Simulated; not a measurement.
**Data sheet: BAs (DFT)**

BAs:
```
BAs
1.0
    0.00000     2.39123     2.39123
    2.39123     0.00000     2.39123
    2.39123     2.39123     0.00000
B As
1 1
Direct
  0.75000   0.75000   0.75000
  0.00000   0.00000   0.00000
```

Space group F-43m (No. 216), zinc blende; conventional cell a = 4.7825 Å, b = 4.7825 Å, c = 4.7825 Å, α = 90.00°, β = 90.00°, γ = 90.00°.

Method: the unnamed program at the r²SCAN level (PAW). The cell and atoms are relaxed at this level. Other levels are named where they apply.

**Cell and energy**

- Volume per atom: 13.67 Å³
- Density: 5.21 g/cm³

**Electronic structure**

* **Band gap**: 1.37 eV (indirect)
* **Valence-band maximum**: at Γ
* **Conduction-band minimum**: on the Γ–X line, 79 % of the way from Γ (6 equivalent valleys)
* **Smallest direct gap on the standard path**: 3.44 eV
* **Electron effective mass**: 0.21, 0.21, 1.1 mₑ (principal values)
* **Hole effective mass, band 1 of 3 at the edge**: 0.22 along [100], 1.7 along [110], 0.52 along [111] (mₑ)
* **Hole effective mass, band 2 of 3 at the edge**: 0.22 along [100], 0.22 along [110], 0.52 along [111] (mₑ)
* **Hole effective mass, band 3 of 3 at the edge**: 0.21 along [100], 0.11 along [110], 0.099 along [111] (mₑ)
* **HSE06 gap on the r²SCAN cell**: 1.83 eV
* **Gap with spin–orbit coupling**: 1.31 eV

**Mechanics**

Bulk modulus (Birch–Murnaghan fit): 141 GPa
Pressure derivative B′: 4.1
Elastic constants (relaxed ions, GPa): C11 = 290, C12 = 66.8, C44 = 158
Mechanical stability: stable (all eigenvalues of C positive)
Hill bulk and shear moduli: 141 and 137 GPa
Young's modulus: 311 GPa
Poisson's ratio: 0.13
Debye temperature from the elastic constants: 701 K
Piezoelectric stress constants (proper, relaxed ions, C/m²): e14 = e25 = e36 = -0.19

**Dielectric response**

- Electronic dielectric constant ε∞ (DFPT): 9.31
- Static dielectric constant ε0 (ions relaxed, cell fixed): 9.37
- Born charges (a third of the trace): B -0.37, As +0.37 e
- Largest static χ(2) component: 26 pm/V

**Phonons**

* **Highest zone-centre frequency (without LO–TO term)**: 698 cm⁻¹
* **Zone-centre stability**: no imaginary mode at Γ
* **Dynamical stability on the path**: stable (no imaginary branch)
* **Zero-point energy**: 81.8 meV/atom
* **Vibrational entropy at 300 K**: 15.5 J/(K·mol of atoms)

**Charges**

* **Bader charges**: B +0.21, As -0.21 e

Measured values beside these (the calculation is for a static lattice, so differences also hold thermal and zero-point effects unless the basis says static lattice):

```tsv
quantity	measured	r²SCAN	basis and source
gap (eV)	1.82	1.37 (1.31 with spin–orbit coupling); HSE06 1.83	indirect, absorption edge; room temperature; sources disagree; as given in Joon Sang Kang, Man Li, Huan Wu et al., Applied Physics Letters (2019), arXiv:1911.11281
a (Å)	4.777	4.782	room temperature; as given in M J Lucero, T M Henderson, G E Scuseria, Journal of Physics Condensed Matter (2012), arXiv:1111.4515
B₀ (GPa)	142	141	temperature not stated; as given in PMC11618452 (zinc blende boron arsenide), quoting Tian et al.
C11 (GPa)	285	290	room temperature; as given in Joon Sang Kang, Man Li, Huan Wu et al., Applied Physics Letters (2019), arXiv:1911.11281
C12 (GPa)	79.5	66.8	room temperature; as given in Joon Sang Kang, Man Li, Huan Wu et al., Applied Physics Letters (2019), arXiv:1911.11281
C44 (GPa)	149	158	room temperature; sources disagree; as given in Joon Sang Kang, Man Li, Huan Wu et al., Applied Physics Letters (2019), arXiv:1911.11281
```

The cell was relaxed with r²SCAN under the symmetry of its start. Signs of piezoelectric constants follow the polarity of the cell as given. Spin–orbit coupling is left out wherever it is not named.

Potentials: the earlier of the program's two PAW sets. The files were generated under PBE; for other functionals the program regenerates the frozen cores, and for LDA and PBEsol the local potential too.
